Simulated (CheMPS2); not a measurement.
# BH3Cl− (SMILES [BH3-]Cl): DMRG/STO-3G

Aim: the vertical ionisation energy of BH3Cl− at DMRG/STO-3G, from 2 runs. 

Program for the calculation: CheMPS2 1.8.12.

3 further runs of the same task are left out: 3 set aside as unsound or not needed.

## Step 1: Starting point

BH3Cl−: 5 atoms, total charge -1, spin state singlet. As SMILES, `[BH3-]Cl`. Geometry: relaxed at GFN2-xTB.

Bond lengths: B1–Cl2 1.873 Å, B1–H3 1.208 Å, B1–H4 1.208 Å, B1–H5 1.208 Å. Angles: Cl2–B1–H3 106.7°, Cl2–B1–H4 106.7°, Cl2–B1–H5 106.7°, H3–B1–H4 112.0°, H3–B1–H5 112.2°, H4–B1–H5 112.1°.

## Step 2: The energy at DMRG/STO-3G

prepare.py reads:

```python
from pyscf import ao2mo, cc, dft, gto, mcscf, mp, scf
from pyscf.tools import fcidump

geom = """
B      0.15569454    -0.09046119     0.25687047
Cl    -1.59844374     0.93815453    -2.63989070
H      2.31128623    -0.48116207    -0.38374668
H     -0.86946299    -1.98676356     1.00671380
H      0.00094486     1.62023228     1.76007202
"""
mol = gto.M(
    atom=geom,
    basis="sto-3g",
    unit="bohr",
    charge=-1,
    spin=0,
    verbose=4,
    max_memory=2000,
)
print("nao                            = %d" % (mol.nao))
mf = scf.RHF(mol)
mf.conv_tol = 1e-10
mf.max_cycle = 200
mf.kernel()
if not mf.converged:
    mf = mf.newton().run(mf.mo_coeff, mf.mo_occ)
print(f"E(SCF)                         = {mf.e_tot:.10f}")
ref = mf
pt = mp.MP2(ref, frozen=6).run()
mycc = cc.CCSD(ref, frozen=6)
mycc.max_cycle = 150
mycc.kernel()
print(f"MP2 total energy               = {pt.e_tot:.10f}")
if mycc.converged:
    print("CCSD total energy              = %.10f" % (mycc.e_tot))
    print("E(CCSD(T))                     = %.10f" % (mycc.e_tot + mycc.ccsd_t()))
    print("T1 diagnostic                  = %.4f" % (mycc.get_t1_diagnostic()))
ks = dft.RKS(mol, xc="m06l").set(conv_tol=1e-9, verbose=3).run()
if ks.converged:
    print(f"E(M06-L)                       = {ks.e_tot:.8f}")
ks = dft.RKS(mol, xc="b3lyp").set(conv_tol=1e-9, verbose=3).run()
if ks.converged:
    print(f"E(B3LYP)                       = {ks.e_tot:.8f}")
ks = dft.RKS(mol, xc="revpbe").set(conv_tol=1e-9, verbose=3).run()
if ks.converged:
    print(f"E(revPBE)                      = {ks.e_tot:.8f}")
ks = dft.RKS(mol, xc="bhandhlyp").set(conv_tol=1e-9, verbose=3).run()
if ks.converged:
    print("E(BHLYP)                       = %.8f" % (ks.e_tot))
ks = dft.RKS(mol, xc="hse06").set(conv_tol=1e-9, verbose=3).run()
if ks.converged:
    print("E(HSE06)                       = %.8f" % (ks.e_tot))
occ_no, mo = mcscf.addons.make_natural_orbitals(cc.CCSD(mf, frozen=6).run())
mf.mo_coeff = mo
cas = mcscf.CASCI(mf, 11, 14)
h1, ecore = cas.get_h1eff()
fcidump.from_integrals("FCIDUMP", h1, cas.get_h2eff(), 11, 14, nuc=ecore, ms=0)
ci = mcscf.CASCI(mf, 11, (7, 7))
ci.fix_spin_(ss=0)
ci.fcisolver.conv_tol = 1e-10
ci.fcisolver.max_cycle = 200
ci.kernel()
print("E(FCI)                         = %.10f" % (ci.e_tot))
```

chemps2.input reads:

```
FCIDUMP = FCIDUMP
GROUP = 0
MULTIPLICITY = 1
NELECTRONS = 14
IRREP = 0
EXCITATION = 0
SWEEP_STATES = 50, 75, 100, 100
SWEEP_ENERGY_CONV = 1e-05, 1e-05, 1e-05, 1e-07
SWEEP_MAX_SWEEPS = 2, 3, 2, 6
SWEEP_NOISE_PREFAC = 0.05, 0.05, 0.005, 0.0
SWEEP_DVDSON_RTOL = 1e-04, 1e-04, 1e-04, 1e-05
NOCC = 0
NACT = 11
NVIR = 0
MOLCAS_FIEDLER = TRUE
PRINT_CORR = TRUE
TMP_FOLDER = .
```

Started as:

```sh
$ python prepare.py && chemps2 --file=chemps2.input
```

What it wrote:

```text
$ python prepare.py

[INPUT] verbose = 4
[INPUT] num. atoms = 5
[INPUT] num. electrons = 26
[INPUT] charge = -1
[INPUT] spin (= nelec alpha-beta = 2S) = 0
[INPUT] symmetry False subgroup None
[INPUT] Mole.unit = bohr
[INPUT] Symbol           X                Y                Z      unit          X                Y                Z       unit  Magmom
[INPUT]  1 B      0.082390002433  -0.047870000221   0.135929998882 AA    0.155694540000  -0.090461190000   0.256870470000 Bohr   0.0
[INPUT]  2 Cl    -0.845860000146   0.496449997597  -1.396969997760 AA   -1.598443740000   0.938154530000  -2.639890700000 Bohr   0.0
[INPUT]  3 H      1.223080000829  -0.254620002203  -0.203069997822 AA    2.311286230000  -0.481162070000  -0.383746680000 Bohr   0.0
[INPUT]  4 H     -0.460100000046  -1.051349999438   0.532730000879 AA   -0.869462990000  -1.986763560000   1.006713800000 Bohr   0.0
[INPUT]  5 H      0.000499998380   0.857389998973   0.931390002562 AA    0.000944860000   1.620232280000   1.760072020000 Bohr   0.0

nuclear repulsion = 42.1597479814418
number of shells = 11
number of NR pGTOs = 51
number of NR cGTOs = 17
basis = sto-3g
ecp = {}
CPU time:         0.31
nao                            = 17

******** <class 'pyscf.scf.hf.RHF'> ********
method = RHF
initial guess = minao
damping factor = 0
level_shift factor = 0
DIIS = <class 'pyscf.scf.diis.CDIIS'>
diis_start_cycle = 1
diis_space = 8
diis_damp = 0
SCF conv_tol = 1e-10
SCF conv_tol_grad = None
SCF max_cycles = 200
direct_scf = True
direct_scf_tol = 1e-13
chkfile to save SCF result = tmpzkv5p8px
max_memory 2000 MB (current use 109 MB)
Set gradient conv threshold to 1e-05
Initial guess from minao.
init E= -480.198558906868
  HOMO = -0.312137695178657  LUMO = 0.333467674554884  gap/eV = 17.56782
cycle= 1 E= -480.638179161431  delta_E= -0.44  |g|= 0.173  |ddm|= 2.18
  HOMO = -0.059759969855188  LUMO = 0.775336388162217  gap/eV = 22.72413
cycle= 2 E= -480.653535642678  delta_E= -0.0154  |g|= 0.0432  |ddm|= 0.328
  HOMO = -0.0766917761943862  LUMO = 0.777148944831252  gap/eV = 23.23419
cycle= 3 E= -480.654555337687  delta_E= -0.00102  |g|= 0.00231  |ddm|= 0.102
  HOMO = -0.0767991381738908  LUMO = 0.775156851843248  gap/eV = 23.18290
cycle= 4 E= -480.654558539755  delta_E= -3.2e-06  |g|= 0.000341  |ddm|= 0.00559
  HOMO = -0.076770761866443  LUMO = 0.775418809829189  gap/eV = 23.18926
cycle= 5 E= -480.654558603642  delta_E= -6.39e-08  |g|= 3.22e-05  |ddm|= 0.000836
  HOMO = -0.0767785069391969  LUMO = 0.77540127078474  gap/eV = 23.18899
cycle= 6 E= -480.654558604149  delta_E= -5.08e-10  |g|= 3.96e-06  |ddm|= 7.11e-05
  HOMO = -0.0767799955376828  LUMO = 0.775400177798744  gap/eV = 23.18900
cycle= 7 E= -480.654558604159  delta_E= -9.44e-12  |g|= 3.07e-07  |ddm|= 9.34e-06
  HOMO = -0.0767801291470227  LUMO = 0.775400156711571  gap/eV = 23.18901
Extra cycle  E= -480.654558604158  delta_E= 4.55e-13  |g|= 7.78e-08  |ddm|= 5.43e-07
converged SCF energy = -480.654558604158
E(SCF)                         = -480.6545586042

******** <class 'pyscf.mp.mp2.RMP2'> ********
nocc = 7, nmo = 11
frozen orbitals 6
max_memory 2000 MB (current use 124 MB)
E(RMP2) = -480.699296883716  E_corr = -0.0447382795577115
E(SCS-RMP2) = -480.706414700507  E_corr = -0.0518560963487962
E_corr(same-spin) = -0.00211135283129722
E_corr(oppo-spin) = -0.0426269267264143

******** <class 'pyscf.cc.ccsd.CCSD'> ********
CC2 = 0
CCSD nocc = 7, nmo = 11
frozen orbitals 6
max_cycle = 150
direct = 0
conv_tol = 1e-07
conv_tol_normt = 1e-05
diis_space = 6
diis_start_cycle = 0
diis_start_energy_diff = 1e+09
max_memory 2000 MB (current use 124 MB)
Init t2, MP2 energy = -480.699296882615  E_corr(MP2) -0.0447382784561653
Init E_corr(CCSD) = -0.0447382784561676
cycle = 1  E_corr(CCSD) = -0.0565060737983259  dE = -0.0117677953  norm(t1,t2) = 0.0333433
cycle = 2  E_corr(CCSD) = -0.0604611216532307  dE = -0.00395504785  norm(t1,t2) = 0.0121394
cycle = 3  E_corr(CCSD) = -0.06268460879126  dE = -0.00222348714  norm(t1,t2) = 0.00465743
cycle = 4  E_corr(CCSD) = -0.0627204663030719  dE = -3.58575118e-05  norm(t1,t2) = 0.000512897
cycle = 5  E_corr(CCSD) = -0.062714892349852  dE = 5.57395322e-06  norm(t1,t2) = 0.000117469
cycle = 6  E_corr(CCSD) = -0.0627154838417375  dE = -5.91491886e-07  norm(t1,t2) = 1.77394e-05
cycle = 7  E_corr(CCSD) = -0.0627153837083385  dE = 1.00133399e-07  norm(t1,t2) = 2.49501e-06
cycle = 8  E_corr(CCSD) = -0.0627154088821265  dE = -2.51737879e-08  norm(t1,t2) = 6.85867e-07
CCSD converged
E(CCSD) = -480.7172740130405  E_corr = -0.06271540888212648
MP2 total energy               = -480.6992968837
CCSD total energy              = -480.7172740130
CCSD(T) correction = -0.000358682289593011
E(CCSD(T))                     = -480.7176326953
T1 diagnostic                  = 0.0049
radial grids:
    Treutler-Ahlrichs [JCP 102, 346 (1995); DOI:10.1063/1.469408] (M4) radial grids

becke partition: Becke, JCP 88, 2547 (1988); DOI:10.1063/1.454033
pruning grids: <function nwchem_prune at 0x74d9fced18a0>
grids dens level: 3
symmetrized grids: False
atomic radii adjust function: <function treutler_atomic_radii_adjust at 0x74d9fced1da0>
tot grids = 62352
converged SCF energy = -481.517538405944
E(M06-L)                       = -481.51753841
radial grids:
    Treutler-Ahlrichs [JCP 102, 346 (1995); DOI:10.1063/1.469408] (M4) radial grids

becke partition: Becke, JCP 88, 2547 (1988); DOI:10.1063/1.454033
pruning grids: <function nwchem_prune at 0x74d9fced18a0>
grids dens level: 3
symmetrized grids: False
atomic radii adjust function: <function treutler_atomic_radii_adjust at 0x74d9fced1da0>
[... 1 line left out ...]
converged SCF energy = -481.519177926451
[... 10 lines left out ...]
converged SCF energy = -481.419572951925
[... 10 lines left out ...]
converged SCF energy = -481.519012279174
[... 10 lines left out ...]
converged SCF energy = -481.361288867075
[... 14 lines left out ...]
Init t2, MP2 energy = -480.699296882615  E_corr(MP2) -0.0447382784561653
[... 9 lines left out ...]
CCSD converged
[... 11 lines left out ...]
sorting_mo_energy = False
[... 14 lines left out ...]
CASCI converged
[... 60 lines left out ...]
***     Minimum energy           = -480.715748780081
***     Maximum discarded weight = 0
[... 22 lines left out ...]
***     Minimum energy           = -480.717557127831
***     Maximum discarded weight = 3.56596408666172e-07
[... 6 lines left out ...]
***     Minimum energy           = -480.717691898615
***     Maximum discarded weight = 1.80553885257627e-06
[... 5 lines left out ...]
***     Minimum energy           = -480.717696676859
***     Maximum discarded weight = 2.14808416405864e-06
[... 7 lines left out ...]
***     Maximum discarded weight during the last sweep     = 2.14808416405864e-06
[... 5 lines left out ...]
***     Minimum energy           = -480.717701480756
***     Maximum discarded weight = 3.63717243159492e-07
[... 5 lines left out ...]
***     Minimum energy           = -480.717703377261
***     Maximum discarded weight = 4.01195793778041e-07
[... 6 lines left out ...]
***     Minimum energy           = -480.717703663977
***     Maximum discarded weight = 4.16502642216513e-07
[... 5 lines left out ...]
***     Minimum energy           = -480.717703689577
***     Maximum discarded weight = 4.18034529071687e-07
[... 7 lines left out ...]
***     Maximum discarded weight during the last sweep     = 4.18034529071687e-07
[... 5 lines left out ...]
***     Minimum energy           = -480.717703897056
***     Maximum discarded weight = 9.05794104534221e-08
[... 5 lines left out ...]
***     Minimum energy           = -480.717704179617
***     Maximum discarded weight = 1.00482368641641e-07
[... 7 lines left out ...]
***     Maximum discarded weight during the last sweep     = 1.00482368641641e-07
[... 5 lines left out ...]
***     Minimum energy           = -480.717704377482
***     Maximum discarded weight = 1.20472560113272e-07
[... 5 lines left out ...]
***     Minimum energy           = -480.717704377591
***     Maximum discarded weight = 1.20493863589943e-07
[... 6 lines left out ...]
***     Minimum energy encountered during the last sweep   = -480.717704377591
***     Maximum discarded weight during the last sweep     = 1.20493863589943e-07
******************************************************************
********************************************
***  2-RDM and Correlations calculation  ***
********************************************
   N(N-1)                     = 182
   Double trace of DMRG 2-RDM = 182
   Econst + 0.5 * trace(2DM-A * Ham) = -480.717703935051
   NOON of irrep A = [ 1.99984874061353 , 1.99949009533726 , 1.99948940810641 , 1.98670701053297 , 1.98243015039028 , 1.97766162443616 , 1.9776397811263 , 0.0209657697729082 , 0.0203574884225248 , 0.0203215618681711 , 0.0150883693934786 ].
   Single-orbital entropies (Hamiltonian index order is used!) = [ 0.00101659403439354 , 0.00429611858003391 , 0.00430195136891599 , 0.0605126813551364 , 0.0883176327737328 , 0.0989092341641434 , 0.0990505954680217 , 0.105013321872723 , 0.0944721560201954 , 0.0951188260584159 , 0.063535191259745 ].
   Idistance(0) = 0.658887649073067
   Idistance(1) = 1.51824678158814
   Idistance(2) = 4.67068296163126
***************************************************
***  Timing information 2-RDM and Correlations  ***
***************************************************
***     Elapsed wall time        = 0.107417 seconds
***************************************************
--------------------------------------------------------
Spin correlation function = 4 * ( < S_i^z S_j^z > - < S_i^z > * < S_j^z > )
Hamiltonian index order is used!

   Columns 1 to 8

    0.000030    0.000001    0.000001   -0.000003   -0.000007    0.000000    0.000000   -0.000002
    0.000001    0.000372   -0.000001   -0.000012   -0.000006   -0.000016   -0.000009   -0.000004
    0.000001   -0.000001    0.000372   -0.000012   -0.000006   -0.000009   -0.000016   -0.000003
[... 7 lines of this table left out ...]
   -0.000015    0.000003    0.000003   -0.001276   -0.000212    0.000238    0.000238   -0.001494

   Columns 9 to 11

   -0.000003   -0.000003   -0.000015
   -0.000014   -0.000315    0.000003
   -0.000316   -0.000014    0.000003
[... 7 lines of this table left out ...]
   -0.000795   -0.000793    0.004103

--------------------------------------------------------
Spin-flip correlation function = < S_i^+ S_j^- > + < S_i^- S_j^+ >
Hamiltonian index order is used!

   Columns 1 to 8

    0.000030    0.000001    0.000001   -0.000003   -0.000007    0.000000    0.000000   -0.000002
    0.000001    0.000372   -0.000001   -0.000012   -0.000006   -0.000016   -0.000009   -0.000004
    0.000001   -0.000001    0.000372   -0.000012   -0.000006   -0.000009   -0.000016   -0.000003
[... 7 lines of this table left out ...]
   -0.000015    0.000003    0.000003   -0.001276   -0.000212    0.000238    0.000238   -0.001494

   Columns 9 to 11

   -0.000003   -0.000003   -0.000015
   -0.000014   -0.000315    0.000003
   -0.000316   -0.000014    0.000003
[... 7 lines of this table left out ...]
   -0.000795   -0.000793    0.004103

--------------------------------------------------------
Density correlation function = < n_i n_j > - < n_i > * < n_j >
Hamiltonian index order is used!

   Columns 1 to 8

    0.000273    0.000003    0.000003    0.000004    0.000007    0.000008    0.000008   -0.000027
    0.000003    0.000648    0.000009    0.000275    0.000064    0.000013    0.000015   -0.000079
    0.000003    0.000009    0.000648    0.000276    0.000064    0.000015    0.000013   -0.000078
[... 7 lines of this table left out ...]
   -0.000256   -0.000555   -0.000556   -0.018682   -0.007572   -0.001229   -0.001230    0.001686

   Columns 9 to 11

   -0.000012   -0.000012   -0.000256
   -0.000045   -0.000348   -0.000555
   -0.000350   -0.000045   -0.000556
[... 7 lines of this table left out ...]
    0.001272    0.001270    0.025850

--------------------------------------------------------
Singlet diradical correlation function = < d_i,up d_j,down > + < d_i,down d_j,up > - < d_i,up > * < d_j,down > - < d_i,down > * < d_j,up >
Hamiltonian index order is used!

   Columns 1 to 8

   -0.000000    0.000001    0.000001    0.000004    0.000007    0.000004    0.000004    0.000004
    0.000001   -0.000000    0.000005    0.000136    0.000035    0.000016    0.000012    0.000025
    0.000001    0.000005   -0.000000    0.000136    0.000035    0.000012    0.000016    0.000025
[... 7 lines of this table left out ...]
    0.000019    0.000142    0.000142    0.001701    0.000289    0.000341    0.000341    0.001563

   Columns 9 to 11

    0.000007    0.000007    0.000019
    0.000026    0.000323    0.000142
    0.000326    0.000028    0.000142
[... 7 lines of this table left out ...]
    0.000998    0.000996   -0.000008

--------------------------------------------------------
Two-orbital mutual information = 0.5 * ( s1(i) + s1(j) - s2(i,j) ) * ( 1 - delta(i,j) )
Hamiltonian index order is used!

   Columns 1 to 8

    0           0.000048    0.000048    0.000166    0.000040    0.000012    0.000012    0.000018
    0.000048    0           0.000055    0.000771    0.000096    0.000073    0.000015    0.000053
    0.000048    0.000055    0           0.000772    0.000096    0.000015    0.000050    0.000052
[... 7 lines of this table left out ...]
    0.000492    0.001167    0.001168    0.028673    0.008278    0.001468    0.001468    0.004193

   Columns 9 to 11

    0.000016    0.000016    0.000492
    0.000037    0.000932    0.001167
    0.000947    0.000040    0.001168
[... 7 lines of this table left out ...]
    0.002149    0.002134    0

--------------------------------------------------------
```

Wall time 7.2 s (1 thread of Intel Xeon 6975P-C (Granite Rapids), shared host); peak memory 0.18 GiB.

(Part 1 of 2 ends here.)
